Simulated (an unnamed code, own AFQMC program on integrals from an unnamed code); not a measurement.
**NH (singlet): AFQMC on the coupled-cluster ladder, aug-cc-pVDZ**

How near does AFQMC come to the top of the ladder for NH (singlet)?

Computed with the unnamed code, Gaussian basis, and an in-house AFQMC program on its integrals; all values are calculated. Level: aug-cc-pVDZ, frozen cores.

The runs, in order: Full CI; PBE (unrestricted); r2SCAN (unrestricted); PBE0 (unrestricted); B3LYP (unrestricted); wB97M-V (unrestricted); CCSD(T) on RHF; B2PLYP (unrestricted); Full CI in the symmetry of the determinant; Full CI; CCSDT(Q) on RHF; CCSDTQ on RHF; CCSD(T) on RHF; CCSD(T) on RHF; PBE (unrestricted); r2SCAN (unrestricted); PBE0 (unrestricted); B3LYP (unrestricted); wB97M-V (unrestricted); B2PLYP (unrestricted); Free-projection AFQMC, first-order trial on RHF; UHF; CCSD(T) on UHF; Full CI; CCSDT(Q) on UHF; CCSDTQ on UHF; Phaseless AFQMC, CISD trial on UHF; Free-projection AFQMC, first-order trial on UHF.

1 further run of the same task is left out (it didn't finish). Runs told in other sessions of the task aren't counted.

## Step 1: The geometry

The geometry is a PBE0/def2-TZVPD stationary point (not a proven minimum) of the parent state, kept for this charge and spin.

2 atoms, charge 0, spin multiplicity 1.

Atoms are counted from 1 here; the program's logs count them from 0.

Bond lengths: N1–H2 1.037 Å.

As a file:

```xyz
2
charge 0, multiplicity 1
N     0.0000    0.0000    0.0000
H     0.0000    0.0000    1.0366
```

## Step 2: Full CI

in.yaml reads:

```yaml
crystal:
  periodic: [false, false, false]
  atoms:
    - {symbol: N, position_ang: [0.000000, 0.000000, 0.000000]}
    - {symbol: H, position_ang: [0.000000, 0.000000, 1.036583]}
basis:
  gaussian: {orbitals: aug-cc-pVDZ}
correlation: {method: fci, electrons: outside_noble_gas}
```

Run with:

```bash
$ dft run in.yaml --threads 1 --pin off --events-out ev --progress --plain --max-ram 24576MiB --backend cuda --devices 0, --max-vram 18GiB
```

The log of the run (excerpt; [...] marks lines left out):

```text
Functional definition: HF
  name "HF"
  cite "Fock, Z. Phys. 61, 126 (1930) doi:10.1007/BF01340294"
  parent pbe
[...]
510 factors; integrals over basis functions are off by at most 1.1e-7 eV
[...]
mean field -1492.97214812 eV, -54.8657144706 hartree, gradient 7.8e-7 eV, S^2 0.000000; 2 other end points of the search recorded, 0 dependent functions left out; unrestricted orbitals would lower it
unrestricted determinant -1494.99309494 eV, -54.9399828965 hartree, S^2 1.0105
1 core orbitals not correlated: weight in the atoms' cores, before any rotation towards them, 1.000 or more for the frozen orbitals, at most 0.000 for the correlated occupied ones
reference -1492.97214812 eV, -54.8657144706 hartree; 3, 3 occupied and 28, 28 virtual orbitals, 510 factors
state -1497.76863993 eV, -55.0419822932 hartree
Total energy: -1497.76863993 eV, -55.0419822932 hartree
```

Run time: 10 s. Hardware: 1 × NVIDIA H100 80GB HBM3 with 1 thread of AMD EPYC 7R13 (Zen 3), shared host.

From the report: 5,037,396 determinants, symmetry A2.

## Step 3: PBE (unrestricted)

in.yaml, as its differences from that of step 2:

```diff
@@ -7,2 +7,4 @@
   gaussian: {orbitals: aug-cc-pVDZ}
-correlation: {method: fci, electrons: outside_noble_gas}
+magnetization: {spin_polarized: true, initial_magnetization: 0}
+hamiltonian: {xc: {name: PBE}}
+output: {orbitals: {seedname: orbitals}}
```

Run with:

```bash
$ dft run in.yaml --threads 1 --pin off --events-out ev --progress --plain --max-ram 8192MiB --backend cpu
```

The log of the run (excerpt; [...] marks lines left out):

```text
Functional definition: PBE
  name "PBE"
  cite "Perdew, Burke & Ernzerhof, Phys. Rev. Lett. 77, 3865 (1996) doi:10.1103/PhysRevLett.77.3865"
  parent pbe
[...]
296 factors; their error is unknown
[...]
mean field -1500.38494689 eV, -55.1381298007 hartree, gradient 2.0e-5 eV, S^2 1.003068; 4 other end points of the search recorded, 0 dependent functions left out
reference -1500.38499495 eV, -55.1381315669 hartree; 4, 4 occupied and 28, 28 virtual orbitals, 296 factors
Total energy: -1500.38499495 eV, -55.1381315669 hartree
```

Wall time 0.78 s (1 thread of AMD EPYC 7R13 (Zen 3), shared host).

From the report: ⟨S²⟩ of the determinant 1.003 (pure singlet: 0.00). The determinant of PBE (⟨S²⟩ 1.00) is far from a pure spin state, so its energy mixes those of several spin states; that is harmless only where they are near-degenerate.

## Step 4: r2SCAN (unrestricted)

in.yaml, as its differences from that of step 3:

```diff
@@ -8,3 +8,2 @@
 magnetization: {spin_polarized: true, initial_magnetization: 0}
-hamiltonian: {xc: {name: PBE}}
-output: {orbitals: {seedname: orbitals}}
+hamiltonian: {xc: {name: r2SCAN}}
```

The command is unchanged.

The log of the run (excerpt; [...] marks lines left out):

```text
Functional definition: r2SCAN
  name "r2SCAN"
  cite "Furness, Kaplan, Ning, Perdew & Sun, J. Phys. Chem. Lett. 11, 8208 (2020) doi:10.1021/acs.jpclett.0c02405"
  cite "Furness, Kaplan, Ning, Perdew & Sun, J. Phys. Chem. Lett. 11, 9248 (2020) doi:10.1021/acs.jpclett.0c03077"
  parent r2scan
[...]
296 factors; their error is unknown
[...]
mean field -1501.59188269 eV, -55.1824838734 hartree, gradient 1.8e-5 eV, S^2 1.006462; 4 other end points of the search recorded, 0 dependent functions left out
reference -1501.59190417 eV, -55.1824846626 hartree; 4, 4 occupied and 28, 28 virtual orbitals, 296 factors
Total energy: -1501.59190417 eV, -55.1824846626 hartree
```

Run time: 1.7 s. Hardware: 1 thread of AMD EPYC 7R13 (Zen 3), shared host.

From the report: ⟨S²⟩ of the determinant 1.006 (pure singlet: 0.00). The determinant of r2SCAN (⟨S²⟩ 1.01) is far from a pure spin state, so its energy mixes those of several spin states; that is harmless only where they are near-degenerate.

## Step 5: PBE0 (unrestricted)

in.yaml, as its differences from that of step 4:

```diff
@@ -8,2 +8,3 @@
 magnetization: {spin_polarized: true, initial_magnetization: 0}
-hamiltonian: {xc: {name: r2SCAN}}
+hamiltonian: {xc: {name: PBE0}}
+output: {orbitals: {seedname: orbitals}}
```

Same command.

The log of the run (excerpt; [...] marks lines left out):

```text
Functional definition: PBE0
  name "PBE0"
  cite "Adamo & Barone, J. Chem. Phys. 110, 6158 (1999) doi:10.1063/1.478522"
  cite "Perdew, Burke & Ernzerhof, Phys. Rev. Lett. 77, 3865 (1996) doi:10.1103/PhysRevLett.77.3865"
  parent pbe
[...]
296 factors; their error is unknown
[...]
mean field -1500.58122957 eV, -55.1453430563 hartree, gradient 1.7e-5 eV, S^2 1.004338; 3 other end points of the search recorded, 0 dependent functions left out
reference -1500.58126487 eV, -55.1453443534 hartree; 4, 4 occupied and 28, 28 virtual orbitals, 296 factors
Total energy: -1500.58126487 eV, -55.1453443534 hartree
```

Run time: 0.54 s. Hardware: 1 thread of AMD EPYC 7R13 (Zen 3), shared host.

From the report: ⟨S²⟩ of the determinant 1.004 (pure singlet: 0.00). The determinant of PBE0 (⟨S²⟩ 1.00) is far from a pure spin state, so its energy mixes those of several spin states; that is harmless only where they are near-degenerate.

## Step 6: B3LYP (unrestricted)

in.yaml, as its differences from that of step 5:

```diff
@@ -8,3 +8,2 @@
 magnetization: {spin_polarized: true, initial_magnetization: 0}
-hamiltonian: {xc: {name: PBE0}}
-output: {orbitals: {seedname: orbitals}}
+hamiltonian: {xc: {name: B3LYP}}
```

Same command.

The log of the run (excerpt; [...] marks lines left out):

```text
Functional definition: B3LYP
  name "B3LYP"
  cite "Stephens, Devlin, Chabalowski & Frisch, J. Phys. Chem. 98, 11623 (1994) doi:10.1021/j100096a001"
  cite "Becke, Phys. Rev. A 38, 3098 (1988) doi:10.1103/PhysRevA.38.3098"
  cite "Lee, Yang & Parr, Phys. Rev. B 37, 785 (1988) doi:10.1103/PhysRevB.37.785"
  cite "Vosko, Wilk & Nusair, Can. J. Phys. 58, 1200 (1980) doi:10.1139/p80-159"
[...]
296 factors; their error is unknown
[...]
mean field -1502.38883992 eV, -55.2117715113 hartree, gradient 2.7e-5 eV, S^2 1.003300; 3 other end points of the search recorded, 0 dependent functions left out
reference -1502.38904357 eV, -55.2117789953 hartree; 4, 4 occupied and 28, 28 virtual orbitals, 296 factors
Total energy: -1502.38904357 eV, -55.2117789953 hartree
```

Run time: 0.63 s. Hardware: 1 thread of AMD EPYC 7R13 (Zen 3), shared host.

From the report: ⟨S²⟩ of the determinant 1.003 (pure singlet: 0.00). The determinant of B3LYP (⟨S²⟩ 1.00) is far from a pure spin state, so its energy mixes those of several spin states; that is harmless only where they are near-degenerate.

## Step 7: wB97M-V (unrestricted)

in.yaml, as its differences from that of step 6:

```diff
@@ -8,2 +8,3 @@
 magnetization: {spin_polarized: true, initial_magnetization: 0}
-hamiltonian: {xc: {name: B3LYP}}
+hamiltonian: {xc: {name: wB97M-V}}
+output: {orbitals: {seedname: orbitals}}
```

Launched as before.

The log of the run (excerpt; [...] marks lines left out):

```text
Functional definition: wB97M-V
  name "wB97M-V"
  cite "Mardirossian & Head-Gordon, J. Chem. Phys. 144, 214110 (2016) doi:10.1063/1.4952647"
  cite "Becke, J. Chem. Phys. 107, 8554 (1997) doi:10.1063/1.475007"
  cite "Vydrov & Van Voorhis, J. Chem. Phys. 133, 244103 (2010) doi:10.1063/1.3521275"
  # Of w^i u^j: cxij and so on, Table III.
[...]
  gx(w, u) = 1 - cx + cx01*u + cx10*w
[...]
      + integral(e_c_pw_mod_opposite_spin*gos(b97_w_opposite, b97_u_opposite)) + vv10(b, c)
296 factors; their error is unknown
122 factors; integrals over basis functions are off by at most 1.2e-5 eV
[...]
mean field -1501.52286394 eV, -55.1799474812 hartree, gradient 2.3e-5 eV, S^2 1.002003; 3 other end points of the search recorded, 0 dependent functions left out
reference -1501.52291544 eV, -55.1799493735 hartree; 4, 4 occupied and 28, 28 virtual orbitals, 296 factors
Total energy: -1501.52291544 eV, -55.1799493735 hartree
```

Run time: 1.8 s. Hardware: 1 thread of AMD EPYC 7R13 (Zen 3), shared host.

From the report: ⟨S²⟩ of the determinant 1.002 (pure singlet: 0.00). The determinant of wB97M-V (⟨S²⟩ 1.00) is far from a pure spin state, so its energy mixes those of several spin states; that is harmless only where they are near-degenerate.

## Step 8: CCSD(T) on RHF

in.yaml reads:

```yaml
crystal:
  periodic: [false, false, false]
  atoms:
    - {symbol: N, position_ang: [0.000000, 0.000000, 0.000000]}
    - {symbol: H, position_ang: [0.000000, 0.000000, 1.036583]}
basis:
  gaussian: {orbitals: aug-cc-pVDZ}
magnetization: {spin_polarized: false}
correlation: {method: ccsd_t, electrons: outside_noble_gas, hamiltonian_folder: ham}
```

Run with:

```bash
$ dft run in.yaml --threads 1 --pin off --events-out ev --progress --plain --max-ram 24576MiB --backend cuda --devices 0, --max-vram 18GiB
```

The log of the run (excerpt; [...] marks lines left out):

```text
Functional definition: HF
  name "HF"
  cite "Fock, Z. Phys. 61, 126 (1930) doi:10.1007/BF01340294"
  parent pbe
[...]
315 factors; integrals over basis functions are off by at most 8.9e-4 eV
[...]
mean field -1492.97214749 eV, -54.8657144473 hartree, gradient 7.8e-7 eV, S^2 0.000000; 2 other end points of the search recorded, 0 dependent functions left out; unrestricted orbitals would lower it
[...]
reference -1492.97214749 eV, -54.8657144473 hartree; 3, 3 occupied and 28, 28 virtual orbitals, 315 factors
second order -3.49646061 eV of doubles, -0.00000000 eV of singles
cycle   1  -3.97717346 eV  change   -4.8e-1 eV  update   5.4e-2
[...]
cycle  14  -4.34340591 eV  change    3.3e-6 eV  update   1.4e-6
perturbative correction -0.20142816 eV, -0.0074023482 hartree
Total energy: -1497.51698155 eV, -55.0327340186 hartree
```

Wall time 5.5 s (1 × NVIDIA H100 80GB HBM3 with 1 thread of AMD EPYC 7R13 (Zen 3), shared host).

From the report: correlation -4.5448 eV; T1 0.009; largest double amplitude 0.27.

This run also writes the integrals to the folder ham.

## Step 9: B2PLYP (unrestricted)

in.yaml reads:

```yaml
crystal:
  periodic: [false, false, false]
  atoms:
    - {symbol: N, position_ang: [0.000000, 0.000000, 0.000000]}
    - {symbol: H, position_ang: [0.000000, 0.000000, 1.036583]}
basis:
  gaussian: {orbitals: aug-cc-pVDZ}
magnetization: {spin_polarized: true, initial_magnetization: 0}
hamiltonian: {xc: {name: B2PLYP}}
correlation: {electrons: outside_noble_gas}
```

Run with:

```bash
$ dft run in.yaml --threads 1 --pin off --events-out ev --progress --plain --max-ram 8192MiB --backend cpu
```

The log of the run (excerpt; [...] marks lines left out):

```text
Functional definition: B2PLYP
  name "B2PLYP"
  cite "Grimme, J. Chem. Phys. 124, 034108 (2006) doi:10.1063/1.2148954"
  cite "Becke, Phys. Rev. A 38, 3098 (1988) doi:10.1103/PhysRevA.38.3098"
  cite "Lee, Yang & Parr, Phys. Rev. B 37, 785 (1988) doi:10.1103/PhysRevB.37.785"
[...]
315 factors; integrals over basis functions are off by at most 8.9e-4 eV
[...]
mean field -1499.94099805 eV, -55.1218149817 hartree, gradient 2.5e-6 eV, S^2 1.005673; 5 other end points of the search recorded, 0 dependent functions left out
1 core orbitals not correlated: weight in the atoms' cores, before any rotation towards them, 1.000 or more for the frozen orbitals, at most 0.000 for the correlated occupied ones
reference -1499.94112193 eV, -55.1218195344 hartree; 3, 3 occupied and 28, 28 virtual orbitals, 315 factors
second order -3.67940045 eV of doubles, -0.00000000 eV of singles
Total energy: -1500.93456005 eV, -55.1583277120 hartree
```

It took 0.79 s on 1 thread of AMD EPYC 7R13 (Zen 3), shared host.

From the report: ⟨S²⟩ of the determinant 1.006 (pure singlet: 0.00). The determinant of B2PLYP (⟨S²⟩ 1.01) is far from a pure spin state, so its energy mixes those of several spin states; that is harmless only where they are near-degenerate.

## Step 10: Full CI in the symmetry of the determinant

in.yaml reads:

```yaml
crystal:
  periodic: [false, false, false]
  atoms:
    - {symbol: N, position_ang: [0.000000, 0.000000, 0.000000]}
    - {symbol: H, position_ang: [0.000000, 0.000000, 1.036583]}
basis:
  gaussian: {orbitals: aug-cc-pVDZ, occupation: {up: {"A1": 3, "B1": 1}, down: {"A1": 3, "B1": 1}}}
correlation: {method: fci, electrons: outside_noble_gas}
```

Run with:

```bash
$ dft run in.yaml --threads 1 --pin off --events-out ev --progress --plain --max-ram 24576MiB --backend cuda --devices 0, --max-vram 18GiB
```

The log of the run (excerpt; [...] marks lines left out):

```text
Functional definition: HF
  name "HF"
  cite "Fock, Z. Phys. 61, 126 (1930) doi:10.1007/BF01340294"
  parent pbe
[...]
510 factors; integrals over basis functions are off by at most 1.1e-7 eV
[...]
mean field -1492.97214812 eV, -54.8657144706 hartree, gradient 1.8e-6 eV, S^2 0.000000; 0 other end points of the search recorded, 0 dependent functions left out; unrestricted orbitals would lower it
[...]
unrestricted determinant -1494.99309494 eV, -54.9399828965 hartree, S^2 1.0105
1 core orbitals not correlated: weight in the atoms' cores, before any rotation towards them, 1.000 or more for the frozen orbitals, at most 0.000 for the correlated occupied ones
reference -1492.97214812 eV, -54.8657144706 hartree; 3, 3 occupied and 28, 28 virtual orbitals, 510 factors
state -1497.76863924 eV, -55.0419822680 hartree
Total energy: -1497.76863924 eV, -55.0419822680 hartree
```

Wall time 5.5 s (1 × NVIDIA H100 80GB HBM3 with 1 thread of AMD EPYC 7R13 (Zen 3), shared host).

From the report: 5,065,957 determinants, symmetry A1.

## Step 11: Full CI

in.yaml reads:

```yaml
hamiltonian:
  integrals:
    folder: ../ham
correlation: {method: fci}
```

Launched as before.

The log of the run:

```text
Functional definition: HF
  name "HF"
  cite "Fock, Z. Phys. 61, 126 (1930) doi:10.1007/BF01340294"
  parent pbe
  exchange = exact_x
  correlation = 0
reference -1492.97214749 eV, -54.8657144473 hartree; 3, 3 occupied and 28, 28 virtual orbitals, 315 factors
state -1497.76863652 eV, -55.0419821682 hartree
Total energy: -1497.76863652 eV, -55.0419821682 hartree
```

It took 8 s on 1 × NVIDIA H100 80GB HBM3 with 1 thread of AMD EPYC 7R13 (Zen 3), shared host.

From the report: 5,037,396 determinants.

[end of part 1 of 3]
